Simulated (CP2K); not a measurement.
# PBE/DZVP-MOLOPT-SR-GTH (core potential) run of NClO (nitrosyl chloride)

What is the vertical ionisation energy of NClO (nitrosyl chloride) at PBE/DZVP-MOLOPT-SR-GTH (core potential)? 

Program for the calculation: CP2K 2026.2.

6 further runs of the same task are left out: 6 that didn't finish.

**The experiment to reproduce.**

NIST CCCBDB quotes, for the gas: dipole moment 1.9 D.

How close the calculation comes is told below.

**1. Starting point**

NClO: 3 atoms, total charge 0, spin state singlet. As SMILES, `O=NCl`. The shape is that of a PBE0-D4/def2-TZVP optimisation.

Bond lengths: O1–N2 1.127 Å, N2–Cl3 1.944 Å. Angles: O1–N2–Cl3 113.9°.

**2. A single-point energy at PBE/DZVP-MOLOPT-SR-GTH (core potential)**

The input, job.inp:

```
&FORCE_EVAL
    METHOD QS
    &DFT
        BASIS_SET_FILE_NAME BASIS_MOLOPT
        POTENTIAL_FILE_NAME GTH_POTENTIALS
        CHARGE 0
        MULTIPLICITY 1
        &QS
            METHOD GPW
            EPS_DEFAULT 1.0E-10
        &END QS
        &MGRID
            CUTOFF 400
            REL_CUTOFF 50
            NGRIDS 4
        &END MGRID
        &POISSON
            PERIODIC NONE
            POISSON_SOLVER MULTIPOLE
        &END POISSON
        &SCF
            SCF_GUESS ATOMIC
            EPS_SCF 1.0E-06
            MAX_SCF 30
            &OT ON
                MINIMIZER DIIS
                PRECONDITIONER FULL_ALL
            &END OT
            &OUTER_SCF
                EPS_SCF 1.0E-06
                MAX_SCF 10
            &END OUTER_SCF
        &END SCF
        &XC
            &XC_FUNCTIONAL PBE
            &END XC_FUNCTIONAL
        &END XC
        &PRINT
            &MOMENTS
                PERIODIC F
                REFERENCE COM
                MAX_MOMENT 1
            &END MOMENTS
            &MO_CUBES
                NLUMO 1
                NHOMO -1
                WRITE_CUBE F
            &END MO_CUBES
            &HIRSHFELD OFF
            &END HIRSHFELD
        &END PRINT
    &END DFT
    &SUBSYS
        &CELL
            ABC [angstrom] 9.1 8.5 8
            PERIODIC NONE
        &END CELL
        &COORD
            SCALED T
            O    0.61275879   0.44029353   0.56199500
            N    0.50857967   0.40956176   0.49328000
            Cl   0.38724121   0.59043824   0.43800500
        &END COORD
        &KIND O
            BASIS_SET DZVP-MOLOPT-SR-GTH-q6
            POTENTIAL GTH-PBE-q6
        &END KIND
        &KIND N
            BASIS_SET DZVP-MOLOPT-SR-GTH-q5
            POTENTIAL GTH-PBE-q5
        &END KIND
        &KIND Cl
            BASIS_SET DZVP-MOLOPT-SR-GTH-q7
            POTENTIAL GTH-PBE-q7
        &END KIND
    &END SUBSYS
&END FORCE_EVAL

&GLOBAL
    PROJECT job
    RUN_TYPE ENERGY
    PRINT_LEVEL MEDIUM
&END GLOBAL
```

The run is started by

```console
$ OMP_NUM_THREADS=1 cp2k.psmp -i job.inp > job.out 2>&1
```

Log:

```text
CP2K| version string:                                       CP2K version 2026.2
[...]
 GLOBAL| Method name                                                        CP2K
[...]
 GLOBAL| Run type                                                         ENERGY
[...]
 DFT| Spin restricted Kohn-Sham (RKS) calculation                            RKS
 DFT| Multiplicity                                                             1
[...]
 DFT| Charge                                                                   0
[...]
 FUNCTIONAL| PBE:
 QS| Method:                                                                 GPW
[...]
 QS| Density cutoff [a.u.]:                                                200.0
[...]
 QS| Relative density cutoff [a.u.]:                                        25.0
[...]
                             - Atoms:                                          3
[...]
                             - Spherical basis functions:                     39
[...]
 Number of electrons:                                                         18
[...]
     1 OT DIIS     0.15E+00    0.7     0.20064702       -39.9823936385 -4.00E+01
[...]
    22 OT DIIS     0.15E+00    0.8     0.00000071       -40.8693331657 -7.82E-11
  *** SCF run converged in    22 steps ***
[...]
  Overlap energy of the core charge distribution:               0.00000018668340
  Self energy of the core charge distribution:               -100.09059371611019
  Core Hamiltonian energy:                                     26.55135662539662
  Hartree energy:                                              41.44732644662557
  Exchange-correlation energy:                                 -8.77742270832341
  Total energy:                                               -40.86933316572801
[...]
                     Mulliken Population Analysis
 #  Atom  Element  Kind  Atomic population                           Net charge
       1     O        1          5.769919                              0.230081
       2     N        2          5.095161                             -0.095161
       3     Cl       3          7.134920                             -0.134920
 # Total charge                             18.000000                  0.000000
[...]
  Dipole moment [Debye]
    X=  0.1181555E+01 Y= -0.8644166E+00 Z=  0.5607249E+00  Total=      1.5677052
[...]
 HOMO - LUMO gap [eV] :    2.515320
 ENERGY| Total FORCE_EVAL ( QS ) energy [hartree]            -40.869333165728008
[...]
```

Wall time 18 s (1 thread of Arm Neoverse V1, shared host); peak memory 0.58 GiB.

**3. The doublet cation at the same level**

The input, calc.inp:

```
&GLOBAL
    PROJECT_NAME calc
    RUN_TYPE ENERGY
    PRINT_LEVEL MEDIUM
&END GLOBAL

&FORCE_EVAL
    METHOD QS
    &DFT
        BASIS_SET_FILE_NAME BASIS_MOLOPT
        POTENTIAL_FILE_NAME GTH_POTENTIALS
        CHARGE 1
        MULTIPLICITY 2
        UKS T
        &QS
            METHOD GPW
            EPS_DEFAULT 1.0E-10
        &END QS
        &MGRID
            CUTOFF 400
            REL_CUTOFF 50
            NGRIDS 4
        &END MGRID
        &POISSON
            PERIODIC NONE
            POISSON_SOLVER MULTIPOLE
        &END POISSON
        # SCF settings
        &SCF
            SCF_GUESS ATOMIC
            EPS_SCF 1.0E-06
            MAX_SCF 40
            &OT
                MINIMIZER DIIS
                PRECONDITIONER FULL_ALL
            &END OT
            &OUTER_SCF
                EPS_SCF 1.0E-06
                MAX_SCF 10
            &END OUTER_SCF
        &END SCF
        # exchange and correlation
        &XC
            &XC_FUNCTIONAL PBE
            &END XC_FUNCTIONAL
        &END XC
        &PRINT
            &MOMENTS
                PERIODIC F
                REFERENCE COM
                MAX_MOMENT 1
            &END MOMENTS
            &MO_CUBES
                NLUMO 1
                NHOMO -1
                WRITE_CUBE F
            &END MO_CUBES
            &HIRSHFELD OFF
            &END HIRSHFELD
        &END PRINT
    &END DFT
    &SUBSYS
        &CELL
            ABC 9.1 8.5 8
            PERIODIC NONE
        &END CELL
        &COORD
            UNIT bohr
            O      1.8898773    -0.6393510     0.9710925
            N      0.0983602    -1.1329853    -0.0677278
            Cl    -1.9882375     1.7723741    -0.9033647
        &END COORD
        &TOPOLOGY
            &CENTER_COORDINATES
            &END CENTER_COORDINATES
        &END TOPOLOGY
        &KIND O
            BASIS_SET DZVP-MOLOPT-SR-GTH-q6
            POTENTIAL GTH-PBE-q6
        &END KIND
        &KIND N
            BASIS_SET DZVP-MOLOPT-SR-GTH-q5
            POTENTIAL GTH-PBE-q5
        &END KIND
        &KIND Cl
            BASIS_SET DZVP-MOLOPT-SR-GTH-q7
            POTENTIAL GTH-PBE-q7
        &END KIND
    &END SUBSYS
&END FORCE_EVAL
```

The run is started by

```console
$ OMP_NUM_THREADS=1 cp2k.psmp -i calc.inp > calc.out 2>&1
```

Log:

```text
CP2K| version string:                                       CP2K version 2026.2
[...]
 GLOBAL| Method name                                                        CP2K
[...]
 GLOBAL| Run type                                                         ENERGY
[...]
 DFT| Spin unrestricted (spin-polarized) Kohn-Sham calculation               UKS
 DFT| Multiplicity                                                             2
[...]
 DFT| Charge                                                                   1
[...]
 FUNCTIONAL| PBE:
 QS| Method:                                                                 GPW
[...]
 QS| Density cutoff [a.u.]:                                                200.0
[...]
 QS| Relative density cutoff [a.u.]:                                        25.0
[...]
                             - Atoms:                                          3
[...]
                             - Spherical basis functions:                     39
[...]
 Number of electrons:                                                          9
[...]
     1 OT DIIS     0.15E+00    1.2     0.10225421       -39.4203323578 -3.94E+01
[...]
    29 OT DIIS     0.15E+00    1.3     0.00000071       -40.4590363149 -5.62E-10
  *** SCF run converged in    29 steps ***
[...]
  Overlap energy of the core charge distribution:               0.00000018668323
  Self energy of the core charge distribution:               -100.09059371611019
  Core Hamiltonian energy:                                     25.96986872928969
  Hartree energy:                                              42.05485911304702
  Exchange-correlation energy:                                 -8.39317062778553
  Total energy:                                               -40.45903631487577
[...]
                     Mulliken Population Analysis
 #  Atom  Element  Kind  Atomic population (alpha,beta) Net charge  Spin moment
       1     O        1         2.868296     2.699368     0.432335     0.168928
       2     N        2         2.501318     2.350996     0.147686     0.150323
       3     Cl       3         3.630385     2.949636     0.419979     0.680750
 # Total charge and spin        9.000000     8.000000     1.000000     1.000000
[...]
  Dipole moment [Debye]
    X=  0.8671382E+00 Y= -0.6832993E+00 Z=  0.4058271E+00  Total=      1.1762322
[...]
 HOMO - LUMO gap [eV] :    0.553800
 ENERGY| Total FORCE_EVAL ( QS ) energy [hartree]            -40.459036314875767
[...]
```

Run time: 2.3 min. Hardware: 1 thread of Arm Neoverse V1, shared host; peak memory 0.72 GiB.

**4. Summary of results**

At PBE/DZVP-MOLOPT-SR-GTH (core potential):

| quantity | value |
| --- | --- |
| singlet NClO: total energy | -40.86933 Eh |
| singlet NClO: dipole moment | 1.57 D |
| singlet NClO: HOMO energy | -7.15 eV |
| singlet NClO: LUMO energy | -4.63 eV |
| singlet NClO: HOMO–LUMO gap | 2.52 eV |
| doublet cation: total energy | -40.45904 Eh |
| doublet cation: HOMO energy (highest over α and β) | -15.70 eV |
| doublet cation: LUMO energy (lowest over α and β) | -15.15 eV |
| doublet cation: ⟨S²⟩ | 0.758 |
| vertical ionisation energy (to the doublet cation) | 11.165 eV |

**Reading.** Removing an electron at fixed nuclei costs 11.16 eV (257 kcal/mol). −ε(HOMO) before ionisation, 7.15 eV, is 4.02 eV below this ionisation energy. At PBE/DZVP-MOLOPT-SR-GTH: The measured dipole moment is 1.90 D (NIST CCCBDB); the computed value is 0.33 D (17 %) too low.
